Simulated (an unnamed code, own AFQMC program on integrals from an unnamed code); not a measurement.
# SiH₄− (quartet): quantum Monte Carlo beside coupled cluster, 6-31++G**

Aim: compute SiH₄− (quartet) with auxiliary-field quantum Monte Carlo on the same integrals as coupled cluster, and set the energies side by side.

Computed with the unnamed code, Gaussian basis, and an in-house AFQMC program on its integrals; all values are calculated. Level: 6-31++G**, frozen cores.

The runs, in order: CCSD(T) on UHF; PBE (unrestricted); CCSDT(Q) on UHF; CCSD(T) on UHF; r2SCAN (unrestricted); PBE0 (unrestricted); CCSD(T) on UHF; B3LYP (unrestricted); PBE (unrestricted); wB97M-V (unrestricted); B2PLYP (unrestricted); r2SCAN (unrestricted); PBE0 (unrestricted); B3LYP (unrestricted); wB97M-V (unrestricted); B2PLYP (unrestricted); Phaseless AFQMC, CISD trial on UHF.

## (1) What is computed

The geometry is a PBE0/def2-TZVPD stationary point (not a proven minimum) of the parent state, kept for this charge and spin.

5 atoms, charge -1, spin multiplicity 4.

Atoms are counted from 1 here; the program's logs count them from 0.

Bond lengths: Si1–H2 1.502 Å, Si1–H3 1.502 Å, Si1–H4 1.502 Å, Si1–H5 1.502 Å. Angles: H2–Si1–H3 109.5°, H2–Si1–H4 109.5°, H2–Si1–H5 109.5°, H3–Si1–H4 109.5°, H3–Si1–H5 109.5°, H4–Si1–H5 109.5°.

Coordinates:

```tsv
atom	x (Å)	y (Å)	z (Å)
Si1	0.0000	0.0000	0.0000
H2	0.8647	0.8681	0.8695
H3	-0.8700	-0.8669	0.8654
H4	-0.8649	0.8667	-0.8707
H5	0.8702	-0.8679	-0.8642
```

## (2) CCSD(T) on UHF

in.yaml

```yaml
crystal:
  periodic: [false, false, false]
  atoms:
    - {symbol: Si, position_ang: [0.000000, 0.000000, 0.000000]}
    - {symbol: H, position_ang: [0.864673, 0.868123, 0.869455]}
    - {symbol: H, position_ang: [-0.869974, -0.866902, 0.865375]}
    - {symbol: H, position_ang: [-0.864856, 0.866715, -0.870676]}
    - {symbol: H, position_ang: [0.870158, -0.867936, -0.864154]}
basis:
  gaussian: {orbitals: "6-31++G**"}
total_charge: -1
magnetization: {spin_polarized: true, initial_magnetization: 3}
correlation: {method: ccsd_t, electrons: outside_noble_gas, hamiltonian_folder: ham}
```

Started as:

```bash
$ dft run in.yaml --threads 1 --pin off --events-out ev --progress --plain --max-ram 16896MiB --backend cuda --devices 0, --max-vram 18GiB
```

Standard output (excerpt; [...] marks lines left out):

```text
Functional definition: HF
  name "HF"
  cite "Fock, Z. Phys. 61, 126 (1930) doi:10.1007/BF01340294"
  parent pbe
[...]
417 factors; integrals over basis functions are off by at most 9.4e-4 eV
[...]
a density is far from that of the atoms, so the factors are made again for it
438 factors; integrals over basis functions are off by at most 9.0e-4 eV
[...]
mean field -7915.46912410 eV, -290.8881250131 hartree, gradient 9.8e-6 eV, S^2 3.752168; 64 other end points of the search recorded, 0 dependent functions left out
determinant -7915.46912410 eV, -290.8881250131 hartree, with singles and doubles -7918.92420921 eV, -291.0150970488 hartree
determinant -7915.14458424 eV, -290.8761983933 hartree, with singles and doubles -7918.77457175 eV, -291.0095979738 hartree
determinant -7915.13146487 eV, -290.8757162650 hartree, with singles and doubles -7918.66839195 eV, -291.0056959379 hartree
determinant -7915.13045666 eV, -290.8756792141 hartree, with singles and doubles -7918.66829292 eV, -291.0056922985 hartree
determinant -7915.05545706 eV, -290.8729230297 hartree, with singles and doubles -7918.64948121 eV, -291.0050009810 hartree
determinant -7914.92432778 eV, -290.8681041175 hartree, with singles and doubles -7918.71893424 eV, -291.0075533328 hartree
determinant -7914.89823827 eV, -290.8671453455 hartree, with singles and doubles -7918.72831870 eV, -291.0078982053 hartree
[...]
determinant -7915.13045666 eV, -290.8756792141 hartree, with singles and doubles -7918.67710394 eV, -291.0060160978 hartree
determinant -7915.05545706 eV, -290.8729230297 hartree, with singles and doubles -7918.63949405 eV, -291.0046339598 hartree
determinant -7914.92432778 eV, -290.8681041175 hartree, with singles and doubles -7918.72237469 eV, -291.0076797672 hartree
determinant -7914.89823827 eV, -290.8671453455 hartree, with singles and doubles -7918.86595551 eV, -291.0129562649 hartree
determinant -7914.83594034 eV, -290.8648559392 hartree, with singles and doubles -7918.60006510 eV, -291.0031849727 hartree
determinant -7914.83592998 eV, -290.8648555585 hartree, with singles and doubles -7918.60005822 eV, -291.0031847195 hartree
determinant -7914.52845074 eV, -290.8535559047 hartree, with singles and doubles -7918.63597310 eV, -291.0045045671 hartree
determinant -7914.51943268 eV, -290.8532244972 hartree, with singles and doubles -7918.67862618 eV, -291.0060720391 hartree
determinant -7914.16159613 eV, -290.8400742463 hartree, with singles and doubles -7918.38310362 eV, -290.9952117853 hartree
5 core orbitals not correlated: weight in the atoms' cores, before any rotation towards them, 1.000 or more for the frozen orbitals, at most 0.000 for the correlated occupied ones
reference -7915.46912410 eV, -290.8881250131 hartree; 6, 3 occupied and 36, 39 virtual orbitals, 438 factors
second order -2.69210713 eV of doubles, -0.00000000 eV of singles
cycle   1  -3.47721332 eV  change   -1.7e-8 eV  update   2.2e-6
perturbative correction -0.10878240 eV, -0.0039976795 hartree
Total energy: -7919.05511982 eV, -291.0199079250 hartree
```

Wall time 18 s (1 × NVIDIA H100 80GB HBM3 with 1 thread of AMD EPYC 7R13 (Zen 3), shared host); peak host memory 1.6 GiB.

From the report: ⟨S²⟩ of the determinant 3.752 (pure quartet: 3.75); correlation -3.5860 eV; T1 0.100; largest double amplitude 0.05.

This run also writes the integrals to the folder ham.

## (3) PBE (unrestricted)

in.yaml: that of step 2 with these lines changed.

```diff
@@ -12,2 +12,3 @@
 magnetization: {spin_polarized: true, initial_magnetization: 3}
-correlation: {method: ccsd_t, electrons: outside_noble_gas, hamiltonian_folder: ham}
+hamiltonian: {xc: {name: PBE}}
+output: {orbitals: {seedname: orbitals}}
```

Started as:

```bash
$ dft run in.yaml --threads 1 --pin off --events-out ev --progress --plain --max-ram 5632MiB --backend cpu
```

Standard output (excerpt; [...] marks lines left out):

```text
Functional definition: PBE
  name "PBE"
  cite "Perdew, Burke & Ernzerhof, Phys. Rev. Lett. 77, 3865 (1996) doi:10.1103/PhysRevLett.77.3865"
  parent pbe
[...]
489 factors; their error is unknown
[...]
a density is far from that of the atoms, so the factors are made again for it
449 factors; integrals over basis functions are off by at most 9.0e-4 eV
[...]
mean field -7929.00918811 eV, -291.3857131875 hartree, gradient 5.8e-6 eV, S^2 3.754115; 16 other end points of the search recorded, 0 dependent functions left out
reference -7929.00922176 eV, -291.3857144243 hartree; 11, 8 occupied and 36, 39 virtual orbitals, 449 factors
Total energy: -7929.00922176 eV, -291.3857144243 hartree
```

Run time: 30 s. Hardware: 1 thread of AMD EPYC 7R13 (Zen 3), shared host; peak memory 1.6 GiB.

From the report: ⟨S²⟩ of the determinant 3.754 (pure quartet: 3.75).

## (4) CCSDT(Q) on UHF

in.yaml: that of step 3 with these lines changed.

```diff
@@ -12,3 +12,2 @@
 magnetization: {spin_polarized: true, initial_magnetization: 3}
-hamiltonian: {xc: {name: PBE}}
-output: {orbitals: {seedname: orbitals}}
+correlation: {method: ccsdt_q, electrons: outside_noble_gas}
```

Started as:

```bash
$ dft run in.yaml --threads 1 --pin off --events-out ev --progress --plain --max-ram 16896MiB --backend cuda --devices 0, --max-vram 18GiB
```

Standard output (excerpt; [...] marks lines left out):

```text
Functional definition: HF
  name "HF"
  cite "Fock, Z. Phys. 61, 126 (1930) doi:10.1007/BF01340294"
  parent pbe
[...]
812 factors; integrals over basis functions are off by at most 1.1e-7 eV
[...]
a density is far from that of the atoms, so the factors are made again for it
858 factors; integrals over basis functions are off by at most 1.7e-7 eV
[...]
mean field -7915.46914532 eV, -290.8881257928 hartree, gradient 4.5e-6 eV, S^2 3.752168; 52 other end points of the search recorded, 0 dependent functions left out
determinant -7915.46914532 eV, -290.8881257928 hartree, with singles and doubles -7918.92424891 eV, -291.0150985078 hartree
determinant -7915.14459897 eV, -290.8761989344 hartree, with singles and doubles -7918.77460882 eV, -291.0095993360 hartree
determinant -7915.13150335 eV, -290.8757176794 hartree, with singles and doubles -7918.66844000 eV, -291.0056977037 hartree
[...]
determinant -7914.52847593 eV, -290.8535568305 hartree, with singles and doubles -7918.63599463 eV, -291.0045053585 hartree
determinant -7914.51945326 eV, -290.8532252532 hartree, with singles and doubles -7918.67867939 eV, -291.0060739943 hartree
determinant -7914.16163607 eV, -290.8400757143 hartree, with singles and doubles -7918.38313609 eV, -290.9952129783 hartree
5 core orbitals not correlated: weight in the atoms' cores, before any rotation towards them, 1.000 or more for the frozen orbitals, at most 0.000 for the correlated occupied ones
reference -7915.46914532 eV, -290.8881257928 hartree; 6, 3 occupied and 36, 39 virtual orbitals, 858 factors
second order -2.69214528 eV of doubles, -0.00000000 eV of singles
cycle   1  -3.17193848 eV  change   -4.8e-1 eV  update   7.6e-2
[...]
cycle  37  -3.63874276 eV  change    5.1e-7 eV  update   6.6e-7
perturbative correction -0.00967399 eV, -0.0003555124 hartree
Total energy: -7919.11756206 eV, -291.0222026352 hartree
```

It took 21 s on 1 × NVIDIA H100 80GB HBM3 with 1 thread of AMD EPYC 7R13 (Zen 3), shared host; peak host memory 1.6 GiB.

From the report: ⟨S²⟩ of the determinant 3.752 (pure quartet: 3.75); correlation -3.6484 eV; T1 0.130; largest double amplitude 0.09.

## (5) CCSD(T) on UHF

in.yaml: that of step 4 with these lines changed.

```diff
@@ -9,5 +9,5 @@
 basis:
-  gaussian: {orbitals: "6-31++G**"}
+  gaussian: {orbitals: "def2-TZVPPD.json"}
 total_charge: -1
 magnetization: {spin_polarized: true, initial_magnetization: 3}
-correlation: {method: ccsdt_q, electrons: outside_noble_gas}
+correlation: {method: ccsd_t, electrons: outside_noble_gas}
```

Same command.

Standard output (excerpt; [...] marks lines left out):

```text
Functional definition: HF
  name "HF"
  cite "Fock, Z. Phys. 61, 126 (1930) doi:10.1007/BF01340294"
  parent pbe
[...]
630 factors; integrals over basis functions are off by at most 4.7e-4 eV
[...]
mean field -7915.54977487 eV, -290.8910888742 hartree, gradient 9.3e-6 eV, S^2 3.760752; 65 other end points of the search recorded, 0 dependent functions left out
determinant -7915.54977487 eV, -290.8910888742 hartree, with singles and doubles -7920.41793421 eV, -291.0699904302 hartree
determinant -7915.52648409 eV, -290.8902329537 hartree, with singles and doubles -7920.48372978 eV, -291.0724083727 hartree
determinant -7915.51517972 eV, -290.8898175259 hartree, with singles and doubles -7920.46819435 eV, -291.0718374561 hartree
determinant -7915.50343865 eV, -290.8893860496 hartree, with singles and doubles -7920.38534540 eV, -291.0687928135 hartree
[...]
determinant -7915.21562731 eV, -290.8788091779 hartree, with singles and doubles -7920.30291958 eV, -291.0657637203 hartree
determinant -7915.00380605 eV, -290.8710248901 hartree, with singles and doubles -7920.18311731 eV, -291.0613610680 hartree
determinant -7914.72815325 eV, -290.8608948363 hartree, with singles and doubles -7920.18850538 eV, -291.0615590762 hartree
determinant -7914.57430169 eV, -290.8552408961 hartree, with singles and doubles -7920.15797335 eV, -291.0604370446 hartree
5 core orbitals not correlated: weight in the atoms' cores, before any rotation towards them, 1.000 or more for the frozen orbitals, at most 0.000 for the correlated occupied ones
reference -7915.52648409 eV, -290.8902329537 hartree; 6, 3 occupied and 105, 108 virtual orbitals, 630 factors
second order -3.97015698 eV of doubles, -0.00000000 eV of singles
cycle   1  -4.86493949 eV  change   -1.6e-8 eV  update   6.6e-6
perturbative correction -0.22381284 eV, -0.0082249700 hartree
Total energy: -7920.61523641 eV, -291.0772411523 hartree
```

Run time: 21 s. Hardware: 1 × NVIDIA H100 80GB HBM3 with 1 thread of AMD EPYC 7R13 (Zen 3), shared host; peak host memory 1.6 GiB.

From the report: ⟨S²⟩ of the determinant 3.754 (pure quartet: 3.75); correlation -5.0888 eV; T1 0.051; largest double amplitude 0.05.

## (6) r2SCAN (unrestricted)

in.yaml: that of step 5 with these lines changed.

```diff
@@ -9,5 +9,5 @@
 basis:
-  gaussian: {orbitals: "def2-TZVPPD.json"}
+  gaussian: {orbitals: "6-31++G**"}
 total_charge: -1
 magnetization: {spin_polarized: true, initial_magnetization: 3}
-correlation: {method: ccsd_t, electrons: outside_noble_gas}
+hamiltonian: {xc: {name: r2SCAN}}
```

Started as:

```bash
$ dft run in.yaml --threads 1 --pin off --events-out ev --progress --plain --max-ram 5632MiB --backend cpu
```

Standard output (excerpt; [...] marks lines left out):

```text
Functional definition: r2SCAN
  name "r2SCAN"
  cite "Furness, Kaplan, Ning, Perdew & Sun, J. Phys. Chem. Lett. 11, 8208 (2020) doi:10.1021/acs.jpclett.0c02405"
  cite "Furness, Kaplan, Ning, Perdew & Sun, J. Phys. Chem. Lett. 11, 9248 (2020) doi:10.1021/acs.jpclett.0c03077"
  parent r2scan
[...]
489 factors; their error is unknown
[...]
mean field -7932.30272767 eV, -291.5067485338 hartree, gradient 4.0e-6 eV, S^2 3.753522; 14 other end points of the search recorded, 0 dependent functions left out
reference -7932.30275137 eV, -291.5067494051 hartree; 11, 8 occupied and 36, 39 virtual orbitals, 489 factors
Total energy: -7932.30275137 eV, -291.5067494051 hartree
```

Wall time 35 s (1 thread of AMD EPYC 7R13 (Zen 3), shared host); peak memory 1.6 GiB.

From the report: ⟨S²⟩ of the determinant 3.754 (pure quartet: 3.75).

## (7) PBE0 (unrestricted)

in.yaml: that of step 6 with these lines changed.

```diff
@@ -12,2 +12,3 @@
 magnetization: {spin_polarized: true, initial_magnetization: 3}
-hamiltonian: {xc: {name: r2SCAN}}
+hamiltonian: {xc: {name: PBE0}}
+output: {orbitals: {seedname: orbitals}}
```

Launched as before.

Standard output (excerpt; [...] marks lines left out):

```text
Functional definition: PBE0
  name "PBE0"
  cite "Adamo & Barone, J. Chem. Phys. 110, 6158 (1999) doi:10.1063/1.478522"
  cite "Perdew, Burke & Ernzerhof, Phys. Rev. Lett. 77, 3865 (1996) doi:10.1103/PhysRevLett.77.3865"
  parent pbe
[...]
417 factors; integrals over basis functions are off by at most 9.4e-4 eV
[...]
a density is far from that of the atoms, so the factors are made again for it
446 factors; integrals over basis functions are off by at most 9.0e-4 eV
[...]
mean field -7929.55537401 eV, -291.4057851491 hartree, gradient 6.4e-6 eV, S^2 3.752155; 25 other end points of the search recorded, 0 dependent functions left out
reference -7929.55540065 eV, -291.4057861282 hartree; 11, 8 occupied and 36, 39 virtual orbitals, 446 factors
Total energy: -7929.55540065 eV, -291.4057861282 hartree
```

Run time: 45 s. Hardware: 1 thread of AMD EPYC 7R13 (Zen 3), shared host; peak memory 1.6 GiB.

From the report: ⟨S²⟩ of the determinant 3.752 (pure quartet: 3.75).

## (8) CCSD(T) on UHF

in.yaml: that of step 7 with these lines changed.

```diff
@@ -9,6 +9,5 @@
 basis:
-  gaussian: {orbitals: "6-31++G**"}
+  gaussian: {orbitals: "def2-QZVPPD.json"}
 total_charge: -1
 magnetization: {spin_polarized: true, initial_magnetization: 3}
-hamiltonian: {xc: {name: PBE0}}
-output: {orbitals: {seedname: orbitals}}
+correlation: {method: ccsd_t, electrons: outside_noble_gas}
```

Started as:

```bash
$ dft run in.yaml --threads 1 --pin off --events-out ev --progress --plain --max-ram 16896MiB --backend cuda --devices 0, --max-vram 18GiB
```

Standard output (excerpt; [...] marks lines left out):

```text
Functional definition: HF
  name "HF"
  cite "Fock, Z. Phys. 61, 126 (1930) doi:10.1007/BF01340294"
  parent pbe
[...]
1189 factors; integrals over basis functions are off by at most 6.9e-4 eV
[...]
a density is far from that of the atoms, so the factors are made again for it
1228 factors; integrals over basis functions are off by at most 6.8e-4 eV
[...]
mean field -7916.36207262 eV, -290.9209402659 hartree, gradient 1.0e-6 eV, S^2 3.752675; 69 other end points of the search recorded, 0 dependent functions left out
determinant -7916.36207262 eV, -290.9209402659 hartree, with singles and doubles -7921.42037558 eV, -291.1068294710 hartree
determinant -7916.33743758 eV, -290.9200349450 hartree, with singles and doubles -7921.33351884 eV, -291.1036375445 hartree
determinant -7916.33743736 eV, -290.9200349368 hartree, with singles and doubles -7921.33427914 eV, -291.1036654852 hartree
[...]
determinant -7916.05355603 eV, -290.9096024903 hartree, with singles and doubles -7921.18108287 eV, -291.0980356262 hartree
determinant -7915.88724501 eV, -290.9034906729 hartree, with singles and doubles -7921.05577994 eV, -291.0934308282 hartree
determinant -7915.57688678 eV, -290.8920852184 hartree, with singles and doubles -7921.06448066 eV, -291.0937505738 hartree
determinant -7915.49939763 eV, -290.8892375448 hartree, with singles and doubles -7921.03439725 eV, -291.0926450291 hartree
5 core orbitals not correlated: weight in the atoms' cores, before any rotation towards them, 1.000 or more for the frozen orbitals, at most 0.000 for the correlated occupied ones
reference -7916.36207262 eV, -290.9209402659 hartree; 6, 3 occupied and 197, 200 virtual orbitals, 1228 factors
second order -4.04365809 eV of doubles, -0.00000000 eV of singles
cycle   1  -4.91214268 eV  change    5.1e-7 eV  update   7.2e-6
perturbative correction -0.22701274 eV, -0.0083425644 hartree
Total energy: -7921.50122805 eV, -291.1098007443 hartree
```

It took 84 s on 1 × NVIDIA H100 80GB HBM3 with 1 thread of AMD EPYC 7R13 (Zen 3), shared host; peak host memory 1.6 GiB.

From the report: ⟨S²⟩ of the determinant 3.753 (pure quartet: 3.75); correlation -5.1392 eV; T1 0.074; largest double amplitude 0.04.

## (9) B3LYP (unrestricted)

in.yaml: that of step 8 with these lines changed.

```diff
@@ -9,5 +9,5 @@
 basis:
-  gaussian: {orbitals: "def2-QZVPPD.json"}
+  gaussian: {orbitals: "6-31++G**"}
 total_charge: -1
 magnetization: {spin_polarized: true, initial_magnetization: 3}
-correlation: {method: ccsd_t, electrons: outside_noble_gas}
+hamiltonian: {xc: {name: B3LYP}}
```

Started as:

```bash
$ dft run in.yaml --threads 1 --pin off --events-out ev --progress --plain --max-ram 5632MiB --backend cpu
```

Standard output (excerpt; [...] marks lines left out):

```text
Functional definition: B3LYP
  name "B3LYP"
  cite "Stephens, Devlin, Chabalowski & Frisch, J. Phys. Chem. 98, 11623 (1994) doi:10.1021/j100096a001"
  cite "Becke, Phys. Rev. A 38, 3098 (1988) doi:10.1103/PhysRevA.38.3098"
  cite "Lee, Yang & Parr, Phys. Rev. B 37, 785 (1988) doi:10.1103/PhysRevB.37.785"
  cite "Vosko, Wilk & Nusair, Can. J. Phys. 58, 1200 (1980) doi:10.1139/p80-159"
[...]
417 factors; integrals over basis functions are off by at most 9.4e-4 eV
[...]
a density is far from that of the atoms, so the factors are made again for it
446 factors; integrals over basis functions are off by at most 9.0e-4 eV
[...]
mean field -7933.79227270 eV, -291.5614883042 hartree, gradient 5.9e-6 eV, S^2 3.752197; 27 other end points of the search recorded, 0 dependent functions left out
reference -7933.79245408 eV, -291.5614949698 hartree; 11, 8 occupied and 36, 39 virtual orbitals, 446 factors
Total energy: -7933.79245408 eV, -291.5614949698 hartree
```

Wall time 52 s (1 thread of AMD EPYC 7R13 (Zen 3), shared host); peak memory 1.6 GiB.

From the report: ⟨S²⟩ of the determinant 3.752 (pure quartet: 3.75).

## (10) PBE (unrestricted)

in.yaml: that of step 9 with these lines changed.

```diff
@@ -9,5 +9,6 @@
 basis:
-  gaussian: {orbitals: "6-31++G**"}
+  gaussian: {orbitals: def2-TZVPD}
 total_charge: -1
 magnetization: {spin_polarized: true, initial_magnetization: 3}
-hamiltonian: {xc: {name: B3LYP}}
+hamiltonian: {xc: {name: PBE}}
+output: {orbitals: {seedname: orbitals}}
```

Launched as before.

Standard output (excerpt; [...] marks lines left out):

```text
Functional definition: PBE
  name "PBE"
  cite "Perdew, Burke & Ernzerhof, Phys. Rev. Lett. 77, 3865 (1996) doi:10.1103/PhysRevLett.77.3865"
  parent pbe
[...]
479 factors; their error is unknown
[...]
mean field -7929.30430139 eV, -291.3965584007 hartree, gradient 3.3e-6 eV, S^2 3.754836; 14 other end points of the search recorded, 0 dependent functions left out
reference -7929.30434654 eV, -291.3965600599 hartree; 11, 8 occupied and 68, 71 virtual orbitals, 479 factors
Total energy: -7929.30434654 eV, -291.3965600599 hartree
```

Wall time 31 s (1 thread of AMD EPYC 7R13 (Zen 3), shared host); peak memory 1.6 GiB.

From the report: ⟨S²⟩ of the determinant 3.755 (pure quartet: 3.75).

## (11) wB97M-V (unrestricted)

in.yaml: that of step 10 with these lines changed.

```diff
@@ -9,6 +9,6 @@
 basis:
-  gaussian: {orbitals: def2-TZVPD}
+  gaussian: {orbitals: "6-31++G**"}
 total_charge: -1
 magnetization: {spin_polarized: true, initial_magnetization: 3}
-hamiltonian: {xc: {name: PBE}}
+hamiltonian: {xc: {name: wB97M-V}}
 output: {orbitals: {seedname: orbitals}}
```

Launched as before.

Standard output (excerpt; [...] marks lines left out):

```text
Functional definition: wB97M-V
  name "wB97M-V"
  cite "Mardirossian & Head-Gordon, J. Chem. Phys. 144, 214110 (2016) doi:10.1063/1.4952647"
  cite "Becke, J. Chem. Phys. 107, 8554 (1997) doi:10.1063/1.475007"
  cite "Vydrov & Van Voorhis, J. Chem. Phys. 133, 244103 (2010) doi:10.1063/1.3521275"
  # Of w^i u^j: cxij and so on, Table III.
[...]
  gx(w, u) = 1 - cx + cx01*u + cx10*w
  gss(w, u) = css00 + css04*u^4 + css10*w + css20*w^2 + css43*w^4*u^3
  gos(w, u) = cos00 + cos10*w + (cos20 + cos21*u)*w^2 + (cos60 + cos61*u)*w^6
[...]
      + integral(e_c_pw_mod_opposite_spin*gos(b97_w_opposite, b97_u_opposite)) + vv10(b, c)
417 factors; integrals over basis functions are off by at most 9.4e-4 eV
135 factors; integrals over basis functions are off by at most 2.0e-5 eV
[...]
a density is far from that of the atoms, so the factors are made again for it
442 factors; integrals over basis functions are off by at most 9.0e-4 eV
147 factors; integrals over basis functions are off by at most 1.5e-5 eV
mean field -7931.39438326 eV, -291.4733674926 hartree, gradient 9.5e-6 eV, S^2 3.751168; 0 other end points of the search recorded, 0 dependent functions left out
reference -7931.39441823 eV, -291.4733687777 hartree; 11, 8 occupied and 36, 39 virtual orbitals, 442 factors
Total energy: -7931.39441823 eV, -291.4733687777 hartree
```

It took 31 s on 1 thread of AMD EPYC 7R13 (Zen 3), shared host; peak memory 1.6 GiB.

From the report: ⟨S²⟩ of the determinant 3.751 (pure quartet: 3.75).

(Continued in part 2 of 2.)
